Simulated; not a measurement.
# BSiP+ (doublet): one geometry, many settings, part 2 of 2

Gaussian basis; the settings change from run to run.

### 6 CASSCF(9,7)/cc-pVDZ

in.yaml

```yaml
crystal:
  periodic: [false, false, false]
  atoms:
    - {symbol: B, position_ang: [0.000000, 0.000000, 1.909700]}
    - {symbol: Si, position_ang: [0.000000, 0.000000, 0.048400]}
    - {symbol: P, position_ang: [0.000000, 0.000000, -1.958100]}
basis:
  gaussian: {orbitals: cc-pVDZ}
total_charge: 1
magnetization: {spin_polarized: false, initial_magnetization: 1}
correlation: {active_space: {window: {electrons: 9, orbitals: 7}}}
```

Launch:

```bash
$ dft run in.yaml --threads 1 --pin off --events-out ev --progress --plain --max-ram 2393MiB
```

What it wrote:

```text
Functional definition: HF
  name "HF"
  cite "Fock, Z. Phys. 61, 126 (1930) doi:10.1007/BF01340294"
  parent pbe
  exchange = exact_x
  correlation = 0
510 factors; integrals over basis functions are off by at most 1.1e-3 eV
mean field evaluation 1: about -17787.2579 eV, gradient 2.4e1 eV
mean field evaluation 2: about -17787.5632 eV, gradient 2.4e1 eV
mean field evaluation 4: about -17791.3822 eV, gradient 5.9e0 eV
mean field evaluation 8: about -17792.0048 eV, gradient 1.7e0 eV
mean field evaluation 16: about -17792.0431 eV, gradient 1.2e-2 eV
mean field evaluation 32: about -17792.0451 eV, gradient 4.6e-5 eV
mean field evaluation 64: about -17790.9880 eV, gradient 4.1e0 eV
mean field evaluation 96: about -17791.4645 eV, gradient 9.3e-1 eV
mean field evaluation 128: about -17787.9400 eV, gradient 1.4e1 eV
mean field evaluation 160: about -17786.7451 eV, gradient 1.5e1 eV
mean field evaluation 192: about -17774.3256 eV, gradient 5.8e1 eV
mean field evaluation 224: about -17792.0430 eV, gradient 5.8e-6 eV
mean field -17792.04511978 eV, -653.8455982706 hartree, gradient 2.7e-6 eV, S^2 0.750000; 13 other end points of the search recorded, 0 dependent functions left out
reference -17792.04511978 eV, -653.8455982706 hartree; 17, 16 occupied and 33, 34 virtual orbitals, 510 factors
state -17794.38986117 eV, -653.9317659272 hartree
Total energy: -17794.38986117 eV, -653.9317659272 hartree
```

Wall time 4.8 s (1 thread of Arm Neoverse V1, shared host).

From the report: 735 determinants; active occupations 2.00, 1.99, 1.77, 1.77, 1.00, 0.24, 0.24.

### 7 NEVPT2(9,5)/cc-pVDZ

Changes to in.yaml since step 6:

```diff
@@ -10,2 +10,2 @@
 magnetization: {spin_polarized: false, initial_magnetization: 1}
-correlation: {active_space: {window: {electrons: 9, orbitals: 7}}}
+correlation: {method: sc_nevpt2, electrons: outside_noble_gas, active_space: {window: {electrons: 9, orbitals: 5}, states: [{multiplicity: 2, weights: [1, 1, 1, 1]}]}}
```

Same command.

What it wrote:

```text
Functional definition: HF
  name "HF"
  cite "Fock, Z. Phys. 61, 126 (1930) doi:10.1007/BF01340294"
  parent pbe
  exchange = exact_x
  correlation = 0
911 factors; integrals over basis functions are off by at most 1.4e-7 eV
mean field evaluation 1: about -17787.2557 eV, gradient 2.4e1 eV
mean field evaluation 2: about -17787.5637 eV, gradient 2.4e1 eV
mean field evaluation 4: about -17791.3820 eV, gradient 5.9e0 eV
mean field evaluation 8: about -17792.0129 eV, gradient 7.6e-1 eV
mean field evaluation 16: about -17792.0431 eV, gradient 1.1e-2 eV
mean field evaluation 32: about -17792.0452 eV, gradient 2.1e-3 eV
mean field evaluation 64: about -17789.2326 eV, gradient 7.1e0 eV
mean field evaluation 96: about -17790.1617 eV, gradient 2.6e0 eV
mean field evaluation 128: about -17790.9929 eV, gradient 5.7e0 eV
mean field evaluation 160: about -17787.3396 eV, gradient 8.4e0 eV
mean field evaluation 192: about -17791.5132 eV, gradient 1.2e-1 eV
mean field evaluation 224: about -17792.0430 eV, gradient 5.3e-5 eV
mean field -17792.04516202 eV, -653.8455998230 hartree, gradient 2.8e-6 eV, S^2 0.750000; 13 other end points of the search recorded, 0 dependent functions left out
reference -17792.04516202 eV, -653.8455998230 hartree; 17, 16 occupied and 33, 34 virtual orbitals, 911 factors
state -17791.33665829 eV, -653.8195627911 hartree
state -17791.33665829 eV, -653.8195627911 hartree
state -17790.48474529 eV, -653.7882555658 hartree
state -17787.65064574 eV, -653.6841043283 hartree
state -17791.33665829 eV, -653.8195627911 hartree; corrected -17796.67052124 eV, -654.0155786389 hartree
state -17791.33665829 eV, -653.8195627911 hartree; corrected -17796.67052124 eV, -654.0155786389 hartree
state -17790.48474529 eV, -653.7882555658 hartree; corrected -17798.29467055 eV, -654.0752650253 hartree
state -17787.65064574 eV, -653.6841043283 hartree; corrected -17795.56332500 eV, -653.9748899275 hartree
WARN: 1 active orbitals are nearly empty or full. The corrections depend on them more than the energy does, and are more stable in an active space without them
Total energy: -17796.79975951 eV, -654.0203280577 hartree
```

Wall time 6 s (1 thread of Arm Neoverse V1, shared host).

The report marks this result as in doubt.

### 8 CISDT/STO-3G

in.yaml

```yaml
crystal:
  periodic: [false, false, false]
  atoms:
    - {symbol: B, position_ang: [0.000000, 0.000000, 1.909700]}
    - {symbol: Si, position_ang: [0.000000, 0.000000, 0.048400]}
    - {symbol: P, position_ang: [0.000000, 0.000000, -1.958100]}
basis:
  gaussian: {orbitals: STO-3G}
total_charge: 1
magnetization: {spin_polarized: false, initial_magnetization: 1}
correlation: {active_space: {ras: {orbitals: [5, 1, 6], electrons: 11, max_holes: 3, max_particles: 3}, fixed_orbitals: true}}
```

Launched as before.

What it wrote:

```text
Functional definition: HF
  name "HF"
  cite "Fock, Z. Phys. 61, 126 (1930) doi:10.1007/BF01340294"
  parent pbe
  exchange = exact_x
  correlation = 0
252 factors; integrals over basis functions are off by at most 5.6e-5 eV
mean field evaluation 1: about -17583.7112 eV, gradient 3.1e1 eV
mean field evaluation 2: about -17583.7213 eV, gradient 3.1e1 eV
mean field evaluation 4: about -17589.1278 eV, gradient 8.0e0 eV
mean field evaluation 8: about -17589.9457 eV, gradient 3.1e-1 eV
mean field evaluation 16: about -17589.9450 eV, gradient 8.1e-4 eV
mean field evaluation 32: about -17584.6193 eV, gradient 6.9e0 eV
mean field evaluation 64: about -17587.1044 eV, gradient 3.5e-1 eV
mean field evaluation 96: about -17583.9016 eV, gradient 9.8e0 eV
mean field evaluation 128: about -17586.6832 eV, gradient 9.5e0 eV
mean field evaluation 160: about -17589.9450 eV, gradient 2.3e-6 eV
mean field -17590.00683081 eV, -646.4208280976 hartree, gradient 2.9e-6 eV, S^2 0.750000; 14 other end points of the search recorded, 0 dependent functions left out
reference -17590.00683081 eV, -646.4208280976 hartree; 17, 16 occupied and 6, 7 virtual orbitals, 252 factors
state -17595.50051296 eV, -646.6227171928 hartree
Total energy: -17595.50051296 eV, -646.6227171928 hartree
```

Wall time 1.6 s (1 thread of Arm Neoverse V1, shared host).

From the report: 6,092 determinants.

### 9 NEVPT2(9,6)/cc-pVDZ

in.yaml

```yaml
crystal:
  periodic: [false, false, false]
  atoms:
    - {symbol: B, position_ang: [0.000000, 0.000000, 1.909700]}
    - {symbol: Si, position_ang: [0.000000, 0.000000, 0.048400]}
    - {symbol: P, position_ang: [0.000000, 0.000000, -1.958100]}
basis:
  gaussian: {orbitals: cc-pVDZ}
total_charge: 1
magnetization: {spin_polarized: false, initial_magnetization: 1}
correlation: {method: sc_nevpt2, electrons: valence, active_space: {window: {electrons: 9, orbitals: 6}, states: [{multiplicity: 2, weights: [1, 1, 1]}]}}
accuracy: high
output: {forces: true}
```

Launched as before.

What it wrote:

```text
Functional definition: HF
  name "HF"
  cite "Fock, Z. Phys. 61, 126 (1930) doi:10.1007/BF01340294"
  parent pbe
  exchange = exact_x
  correlation = 0
985 factors; integrals over basis functions are off by at most 3.8e-9 eV
mean field evaluation 1: about -17787.2415 eV, gradient 2.4e1 eV
mean field evaluation 2: about -17787.5681 eV, gradient 2.4e1 eV
mean field evaluation 4: about -17791.3809 eV, gradient 5.9e0 eV
mean field evaluation 8: about -17792.0048 eV, gradient 1.7e0 eV
mean field evaluation 16: about -17792.0431 eV, gradient 1.2e-2 eV
mean field evaluation 32: about -17792.0452 eV, gradient 3.8e-8 eV
mean field evaluation 64: about -17788.9498 eV, gradient 2.0e-8 eV
mean field evaluation 96: about -17791.5135 eV, gradient 1.5e-8 eV
mean field evaluation 128: about -17792.0424 eV, gradient 1.4e-1 eV
mean field evaluation 160: about -17791.1761 eV, gradient 4.9e0 eV
mean field evaluation 192: about -17788.6297 eV, gradient 3.1e0 eV
mean field evaluation 224: about -17792.0431 eV, gradient 8.7e-3 eV
mean field evaluation 256: about -17792.0447 eV, gradient 2.6e-1 eV
mean field -17792.04516208 eV, -653.8455998250 hartree, gradient 4.9e-8 eV, S^2 0.750000; 13 other end points of the search recorded, 0 dependent functions left out
reference -17792.04516208 eV, -653.8455998250 hartree; 17, 16 occupied and 33, 34 virtual orbitals, 985 factors
state -17793.09508118 eV, -653.8841836405 hartree
state -17792.37218916 eV, -653.8576178486 hartree
state -17791.93765431 eV, -653.8416489874 hartree
state -17793.09508118 eV, -653.8841836405 hartree; corrected -17798.04789121 eV, -654.0661960519 hartree
state -17792.37218916 eV, -653.8576178486 hartree; corrected -17797.01142429 eV, -654.0281065951 hartree
state -17791.93765431 eV, -653.8416489874 hartree; corrected -17796.88659486 eV, -654.0235191981 hartree
the calculation of the forces begins
Total energy: -17797.31530345 eV, -654.0392739484 hartree
Atom 0 at     0.000000     0.000000     1.909700 Å, force    -0.000000    -0.000000     3.175713 eV/Å
Atom 1 at     0.000000     0.000000     0.048400 Å, force     0.000000     0.000000    -1.846028 eV/Å
Atom 2 at     0.000000     0.000000    -1.958100 Å, force    -0.000000    -0.000000    -1.329684 eV/Å
Dipole moment:    -0.000000    -0.000000     0.468418 e Å
```

Run time: 16 s. Hardware: 1 thread of Arm Neoverse V1, shared host.

From the report: 45 determinants; active occupations (of the averaged states) 2.00, 1.99, 1.67, 1.45, 1.26, 0.63.

### 10 CASSCF(1,2)/STO-3G

in.yaml

```yaml
crystal:
  periodic: [false, false, false]
  atoms:
    - {symbol: B, position_ang: [0.000000, 0.000000, 1.909700]}
    - {symbol: Si, position_ang: [0.000000, 0.000000, 0.048400]}
    - {symbol: P, position_ang: [0.000000, 0.000000, -1.958100]}
basis:
  gaussian: {orbitals: STO-3G}
total_charge: 1
magnetization: {spin_polarized: false, initial_magnetization: 1}
correlation: {active_space: {window: {electrons: 1, orbitals: 2}}}
accuracy: high
scf: {lower_state_search: off}
output: {forces: true}
```

Same command.

What it wrote:

```text
Functional definition: HF
  name "HF"
  cite "Fock, Z. Phys. 61, 126 (1930) doi:10.1007/BF01340294"
  parent pbe
  exchange = exact_x
  correlation = 0
these checks for a lower state are left out or cut short: stability, starts, cluster_reference, orbital_swaps, neighbouring_geometries, increment
401 factors; integrals over basis functions are off by at most 5.1e-9 eV
mean field evaluation 1: about -17583.7088 eV, gradient 3.1e1 eV
mean field evaluation 2: about -17583.7179 eV, gradient 3.1e1 eV
mean field evaluation 4: about -17589.1299 eV, gradient 8.0e0 eV
mean field evaluation 8: about -17589.9480 eV, gradient 3.1e-1 eV
mean field evaluation 16: about -17589.9449 eV, gradient 7.3e-4 eV
mean field -17590.00672660 eV, -646.4208242677 hartree, gradient 1.5e-8 eV, S^2 0.750000; 0 other end points of the search recorded, 0 dependent functions left out
reference -17590.00672660 eV, -646.4208242677 hartree; 17, 16 occupied and 6, 7 virtual orbitals, 401 factors
state -17590.00672660 eV, -646.4208242677 hartree
the calculation of the forces begins
Total energy: -17590.00672660 eV, -646.4208242677 hartree
Atom 0 at     0.000000     0.000000     1.909700 Å, force     0.000000     0.000000    -1.263967 eV/Å
Atom 1 at     0.000000     0.000000     0.048400 Å, force    -0.000000    -0.000000    -2.125710 eV/Å
Atom 2 at     0.000000     0.000000    -1.958100 Å, force    -0.000000     0.000000     3.389677 eV/Å
Dipole moment:    -0.000000    -0.000000     0.907360 e Å
Checks for a lower state left out: stability, starts, cluster_reference, orbital_swaps, neighbouring_geometries, increment
```

It took 0.33 s on 1 thread of Arm Neoverse V1, shared host.

From the report: 2 determinants; active occupations 1.00, 0.00. With so small a space the active step adds no correlation: the energy is the mean field's.

### 11 All runs side by side

 † marks a result that the program doubts.

```csv
level,correlated,functions,energy (eV),time
CCSD on UHF/cc-pVDZ (beside a point charge),valence,50,-17801.7041,3.6 s
"CASSCF(7,6)/cc-pVDZ",,50,-17794.3445,4.6 s
"NEVPT2(3,2)/6-31G †",outside noble gas,35,-17794.4351,6 s
HF (ROHF)/6-31G*,,53,-17790.9534,0.48 s
"CASSCF(9,7)/cc-pVDZ",,50,-17794.3899,4.8 s
"NEVPT2(9,5)/cc-pVDZ (mean of several states) †",outside noble gas,50,-17796.7998,6 s
CISDT/STO-3G,outside noble gas,23,-17595.5005,1.6 s
"NEVPT2(9,6)/cc-pVDZ (mean of several states)",valence,50,-17797.3153,16 s
"CASSCF(1,2)/STO-3G",,23,-17590.0067,0.33 s
```

### 12 Results

This closing draws on all 2 parts.

| quantity | value |
| --- | --- |
| runs | 9 |
| quickest | CASSCF(1,2)/STO-3G, 0.33 s |
| slowest | NEVPT2(9,6)/cc-pVDZ (mean of several states), 16 s |

Total energies in different bases, with other cores or another treatment of relativity can't be set against each other. NEVPT2(9,6)/cc-pVDZ (mean of several states) took 49 times as long as CASSCF(1,2)/STO-3G; the jobs differ in more than the method.
